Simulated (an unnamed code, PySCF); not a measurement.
System: dimethyl thioether, C$_{2}$H$_{6}$S, charge 0, multiplicity 1. SMILES: S(C)C
Geometry from a B3LYP-D3(BJ)/def2-TZVP (unnamed code) optimisation:
```
S
C 1 1.8112
H 2 1.0891 1 107.16
H 2 1.0906 3 108.89 1 120.22
H 2 1.0906 3 108.89 4 119.56
C 1 1.8112 2 99.32 3 180.00
H 6 1.0891 1 107.16 2 -180.00
H 6 1.0906 7 108.89 1 -120.22
H 6 1.0906 7 108.89 8 -119.56
```

Wanted: enthalpy of formation at 298 K, in kcal/mol. Terms: UHF or UKS for open shells; no dispersion term unless named; no spin-orbit coupling; non-relativistic. First-principles rows: single points at B3LYP-D3(BJ) geometries (unnamed code), with unscaled harmonic terms from B3LYP/6-31G* at its own minima, enthalpies of formation by atomisation with measured atoms.

| species | coefficient | E at BP86/def2-SVP (PySCF), Eh | E at PBE0/def2-TZVPD (unnamed code), Eh | H(298 K) - E, kcal/mol |
|---|---|---|---|---|
| CSC | +1 | -477.86263 | -477.81466 | 51.55 |
| C atom | -2 | -37.80175 | -37.80543 | - |
| H atom | -6 | -0.49913 | -0.50104 | - |
| S atom | -1 | -398.01325 | -397.97420 | - |

The atoms take no thermal term, since their enthalpies of formation at 0 K are used: the result is the sum of coefficient times E, plus the molecule's thermal term, plus number times (enthalpy of formation minus H(298) - H(0)) over the atoms. Measured values of the atoms (G2/97 table in ASE), kcal/mol:

```json
[
 {"atom": "C", "number": "2", "enthalpy of formation of the gas at 0 K": "169.98", "H(298) - H(0) of the element's standard state": "0.25"},
 {"atom": "H", "number": "6", "enthalpy of formation of the gas at 0 K": "51.63", "H(298) - H(0) of the element's standard state": "1.01"},
 {"atom": "S", "number": "1", "enthalpy of formation of the gas at 0 K": "65.66", "H(298) - H(0) of the element's standard state": "1.05"}
]
```

Measured values: G2/97 table in ASE (Curtiss et al.); they hold spin-orbit and core effects, anharmonicity.  Value to compare with, the measured value: -8.9 kcal/mol. 1 Eh = 627.5095 kcal/mol.

Work the quantity out at each level, and compare with the measured value.


- BP86/def2-SVP: the sum of coefficient times E is -1.25110 Eh, or -785.08 kcal/mol; the thermal terms add 51.55; the atoms' measured terms add 707.79. Result: -25.7 kcal/mol. Its error against the measured value is -16.8 kcal/mol.
- PBE0/def2-TZVPD: the sum of coefficient times E is -1.22336 Eh, or -767.67 kcal/mol; the thermal terms add 51.55; the atoms' measured terms add 707.79. Result: -8.3 kcal/mol. Its error against the measured value is 0.6 kcal/mol.
